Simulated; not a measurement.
**SiH2 (singlet): correlated methods under varied settings at distance Si1–H2 = 1.223 Å**

What do other methods and options give for SiH2 (singlet) at this geometry, and how long do they take?

Program: an electronic-structure code, Gaussian basis. Level of theory: the settings change from run to run. These are calculated values, not measurements.

15 further runs of the same task are left out: 2 for a mislabelled method, 8 that didn't finish, 5 set aside as unsound or not needed.

**1. The system**

The geometry derives from a PBE0/def2-TZVP stationary point (not a proven minimum). One bond is set to the value named and the two fragments are kept rigid.

3 atoms, charge 0, spin multiplicity 1.

Atoms are counted from 1 here; the program's logs count them from 0.

Bond lengths: Si1–H2 1.223 Å, Si1–H3 1.526 Å. Angles: H2–Si1–H3 91.2°.

Coordinates:

| atom | x (Å) | y (Å) | z (Å) |
| --- | --- | --- | --- |
| Si1 | 0.00000 | -0.06439 | -0.00724 |
| H2 | 0.00000 | 0.79125 | -0.88108 |
| H3 | 0.00000 | 1.00291 | 1.08277 |

**2. CCSDT on RHF/cc-pVDZ**

The input, in.yaml:

```yaml
crystal:
  periodic: [false, false, false]
  atoms:
    - {symbol: Si, position_ang: [0.000000, -0.064390, -0.007238]}
    - {symbol: H, position_ang: [0.000000, 0.791252, -0.881084]}
    - {symbol: H, position_ang: [0.000000, 1.002914, 1.082774]}
basis:
  gaussian: {orbitals: cc-pVDZ, fitting: {mean_field: def2-universal-jkfit}}
magnetization: {spin_polarized: false}
correlation: {method: ccsdt, electrons: outside_noble_gas}
accuracy: high
scf: {omitted_lower_state_checks: [cluster_reference]}
```

Run with:

```bash
$ dft run in.yaml --threads 1 --pin off --events-out ev --progress --plain --max-ram 2393MiB
```

The log of the run, shortened:

```text
Functional definition: HF
  name "HF"
  cite "Fock, Z. Phys. 61, 126 (1930) doi:10.1007/BF01340294"
  parent pbe
[...]
164 factors; integrals over basis functions are off by at most 3.8e-1 eV
[...]
mean field -7890.64286258 eV, -289.9757767299 hartree, gradient 6.3e-9 eV, S^2 0.000000; 0 other end points of the search recorded, 0 dependent functions left out; unrestricted orbitals would lower it
5 core orbitals not correlated: weight in the atoms' cores, before any rotation towards them, 1.000 or more for the frozen orbitals, at most 0.000 for the correlated occupied ones
reference -7890.64286258 eV, -289.9757767299 hartree; 3, 3 occupied and 20, 20 virtual orbitals, 164 factors
second order -2.39532789 eV of doubles, -0.00000000 eV of singles
cycle   1  -2.92462604 eV  change   -5.3e-1 eV  update   6.5e-2
[...]
cycle  22  -3.23580981 eV  change   4.3e-10 eV  update  4.0e-10
Total energy: -7893.87867238 eV, -290.0946905469 hartree
Checks for a lower state left out: cluster_reference
```

Run time: 0.42 s. Hardware: 1 thread of Arm Neoverse V1, shared host.

From the report: correlation -3.2358 eV; T1 0.013; largest double amplitude 0.13.

**3. NEVPT4(SD)(2,3)/cc-pVDZ**

The input, in.yaml:

```yaml
crystal:
  periodic: [false, false, false]
  atoms:
    - {symbol: Si, position_ang: [0.000000, -0.064390, -0.007238]}
    - {symbol: H, position_ang: [0.000000, 0.791252, -0.881084]}
    - {symbol: H, position_ang: [0.000000, 1.002914, 1.082774]}
basis:
  gaussian: {orbitals: cc-pVDZ}
correlation: {method: fic_nevpt4_sd, electrons: all, active_space: {window: {electrons: 2, orbitals: 3}}}
scf: {lower_state_search: light}
```

The command is unchanged.

The log of the run:

```text
Functional definition: HF
  name "HF"
  cite "Fock, Z. Phys. 61, 126 (1930) doi:10.1007/BF01340294"
  parent pbe
  exchange = exact_x
  correlation = 0
271 factors; integrals over basis functions are off by at most 1.1e-3 eV
mean field evaluation 1: about -7890.3461 eV, gradient 7.4e0 eV
mean field evaluation 2: about -7890.3473 eV, gradient 7.4e0 eV
mean field evaluation 4: about -7890.6419 eV, gradient 3.0e-1 eV
mean field evaluation 8: about -7890.6425 eV, gradient 9.9e-5 eV
mean field -7890.64251140 eV, -289.9757638242 hartree, gradient 5.2e-7 eV, S^2 0.000000; 0 other end points of the search recorded, 0 dependent functions left out; unrestricted orbitals would lower it
reference -7890.64251140 eV, -289.9757638242 hartree; 8, 8 occupied and 20, 20 virtual orbitals, 271 factors
state -7891.40542922 eV, -290.0038005369 hartree
state -7891.40542922 eV, -290.0038005369 hartree; corrected -7893.96847873 eV, -290.0979908692 hartree
Total energy: -7893.96847873 eV, -290.0979908692 hartree
```

Wall time 0.48 s (1 thread of Arm Neoverse V1, shared host).

From the report: 5 determinants; active occupations 1.90, 0.08, 0.02.

**4. CCSDTQ/6-31G**

The input, in.yaml:

```yaml
crystal:
  periodic: [false, false, false]
  atoms:
    - {symbol: Si, position_ang: [0.000000, -0.064390, -0.007238]}
    - {symbol: H, position_ang: [0.000000, 0.791252, -0.881084]}
    - {symbol: H, position_ang: [0.000000, 1.002914, 1.082774]}
basis:
  gaussian: {orbitals: 6-31G, fitting: {mean_field: def2-universal-jkfit}}
magnetization: {spin_polarized: false}
hamiltonian: {xc: {name: PBE0}}
correlation: {method: ccsdtq, electrons: outside_noble_gas, diis_vectors: 1}
scf: {lower_state_search: off}
```

Launched as before.

The log of the run, shortened:

```text
Functional definition: PBE0
  name "PBE0"
  cite "Adamo & Barone, J. Chem. Phys. 110, 6158 (1999) doi:10.1063/1.478522"
  cite "Perdew, Burke & Ernzerhof, Phys. Rev. Lett. 77, 3865 (1996) doi:10.1103/PhysRevLett.77.3865"
  parent pbe
[...]
164 factors; integrals over basis functions are off by at most 9.1e-2 eV
[...]
mean field -7901.89134742 eV, -290.3891509233 hartree, gradient 3.7e-6 eV, S^2 0.000000; 0 other end points of the search recorded, 0 dependent functions left out
5 core orbitals not correlated: weight in the atoms' cores, before any rotation towards them, 1.000 or more for the frozen orbitals, at most 0.000 for the correlated occupied ones
reference -7889.12219107 eV, -289.9198930829 hartree; 3, 3 occupied and 9, 9 virtual orbitals, 164 factors
second order -1.15656976 eV of doubles, -0.06358771 eV of singles
cycle   1  -1.52952642 eV  change   -3.1e-1 eV  update   5.3e-2
[...]
cycle  20  -1.71812666 eV  change   -3.2e-7 eV  update   6.4e-7
Total energy: -7890.84031773 eV, -289.9830330731 hartree
Checks for a lower state left out: stability, starts, cluster_reference, orbital_swaps, neighbouring_geometries, increment
```

It took 0.84 s on 1 thread of Arm Neoverse V1, shared host.

From the report: correlation -1.7181 eV; T1 0.013; largest double amplitude 0.13. The orbitals are Kohn-Sham ones, so correlation energy and T1 don't compare with those on Hartree-Fock orbitals.

**5. CCSDTQ on UHF/6-31G**

The input, in.yaml:

```yaml
crystal:
  periodic: [false, false, false]
  atoms:
    - {symbol: Si, position_ang: [0.000000, -0.064390, -0.007238]}
    - {symbol: H, position_ang: [0.000000, 0.791252, -0.881084]}
    - {symbol: H, position_ang: [0.000000, 1.002914, 1.082774]}
basis:
  gaussian: {orbitals: 6-31G, point_charges: [{charge: -0.50, position_ang: [4.774, -0.822, 0.563]}]}
magnetization: {spin_polarized: true, initial_magnetization: 0}
correlation: {method: ccsdtq, electrons: outside_noble_gas, diis_vectors: 12}
```

Same command.

The log of the run, shortened:

```text
Functional definition: HF
  name "HF"
  cite "Fock, Z. Phys. 61, 126 (1930) doi:10.1007/BF01340294"
  parent pbe
[...]
344 factors; integrals over basis functions are off by at most 3.4e-8 eV
[...]
mean field -7889.36039950 eV, -289.9286470811 hartree, gradient 6.2e-7 eV, S^2 0.343473; 5 other end points of the search recorded, 0 dependent functions left out
determinant -7889.36039950 eV, -289.9286470811 hartree, with singles and doubles -7890.89049503 eV, -289.9848770548 hartree
determinant -7887.97510962 eV, -289.8777386168 hartree, with singles and doubles -7889.89372170 eV, -289.9482463106 hartree
determinant -7889.29333615 eV, -289.9261825485 hartree, with singles and doubles -7890.90861033 eV, -289.9855427796 hartree
determinant -7889.36039950 eV, -289.9286470811 hartree, with singles and doubles -7890.90737666 eV, -289.9854974430 hartree
determinant -7889.29333615 eV, -289.9261825485 hartree, with singles and doubles -7890.90877861 eV, -289.9855489639 hartree
5 core orbitals not correlated: weight in the atoms' cores, before any rotation towards them, 1.000 or more for the frozen orbitals, at most 0.000 for the correlated occupied ones
reference -7889.29333615 eV, -289.9261825485 hartree; 3, 3 occupied and 9, 9 virtual orbitals, 344 factors
second order -1.12079261 eV of doubles, -0.00000000 eV of singles
cycle   1  -1.43389434 eV  change   -3.1e-1 eV  update   5.5e-2
[...]
cycle  13  -1.63727262 eV  change    3.8e-8 eV  update   4.9e-7
Total energy: -7890.93060878 eV, -289.9863512077 hartree
```

Run time: 2.6 s. Hardware: 1 thread of Arm Neoverse V1, shared host.

From the report: ⟨S²⟩ of the determinant 0.000 (pure singlet: 0.00); correlation -1.6373 eV; T1 0.010; largest double amplitude 0.13.

**6. CCSDT/cc-pVDZ**

The input, in.yaml:

```yaml
crystal:
  periodic: [false, false, false]
  atoms:
    - {symbol: Si, position_ang: [0.000000, -0.064390, -0.007238]}
    - {symbol: H, position_ang: [0.000000, 0.791252, -0.881084]}
    - {symbol: H, position_ang: [0.000000, 1.002914, 1.082774]}
basis:
  gaussian: {orbitals: cc-pVDZ}
magnetization: {spin_polarized: true, initial_magnetization: 0}
hamiltonian: {xc: {name: PBE}}
correlation: {method: ccsdt, electrons: all}
```

Launched as before.

The log of the run, shortened:

```text
Functional definition: PBE
  name "PBE"
  cite "Perdew, Burke & Ernzerhof, Phys. Rev. Lett. 77, 3865 (1996) doi:10.1103/PhysRevLett.77.3865"
  parent pbe
[...]
521 factors; integrals over basis functions are off by at most 2.6e-7 eV
[...]
mean field -7902.21933918 eV, -290.4012043982 hartree, gradient 1.4e-6 eV, S^2 0.029762; 5 other end points of the search recorded, 0 dependent functions left out
reference -7890.42605504 eV, -289.9678092000 hartree; 8, 8 occupied and 20, 20 virtual orbitals, 521 factors
second order -2.67723708 eV of doubles, -0.18273489 eV of singles
cycle   1  -3.31863265 eV  change   -4.6e-1 eV  update   5.9e-2
[...]
cycle  16  -3.61879295 eV  change   -1.4e-6 eV  update   7.6e-7
Total energy: -7894.04484800 eV, -290.1007973880 hartree
```

It took 13 s on 1 thread of Arm Neoverse V1, shared host.

From the report: ⟨S²⟩ of the determinant 0.030 (pure singlet: 0.00); correlation -3.6188 eV; T1 0.022; largest double amplitude 0.13. The orbitals are Kohn-Sham ones, so correlation energy and T1 don't compare with those on Hartree-Fock orbitals.

**7. All runs side by side**

Where basis and cores are those of an earlier FCI/cc-pVDZ run (-7893.8840 eV), and the state is the same kind, the miss against it is given.

| level | correlated | functions | energy (eV) | from FCI (meV) | time |
| --- | --- | --- | --- | --- | --- |
| CCSDT on RHF/cc-pVDZ | outside noble gas | 28 | -7893.8787 | 5.3 | 0.42 s |
| NEVPT4(SD)(2,3)/cc-pVDZ | all | 28 | -7893.9685 |  | 0.48 s |
| CCSDTQ/6-31G (on PBE0 orbitals) | outside noble gas | 17 | -7890.8403 |  | 0.84 s |
| CCSDTQ on UHF/6-31G (beside a point charge) | outside noble gas | 17 | -7890.9306 |  | 2.6 s |
| CCSDT/cc-pVDZ (on PBE orbitals) | all | 28 | -7894.0448 |  | 13 s |

**8. What came out**

| quantity | value |
| --- | --- |
| runs | 5 |
| quickest | CCSDT on RHF/cc-pVDZ, 0.42 s |
| slowest | CCSDT/cc-pVDZ (on PBE orbitals), 13 s |

What this shows: Total energies in different bases, with other cores or another treatment of relativity can't be set against each other. CCSDT/cc-pVDZ (on PBE orbitals) took 31 times as long as CCSDT on RHF/cc-pVDZ; the jobs differ in more than the method.
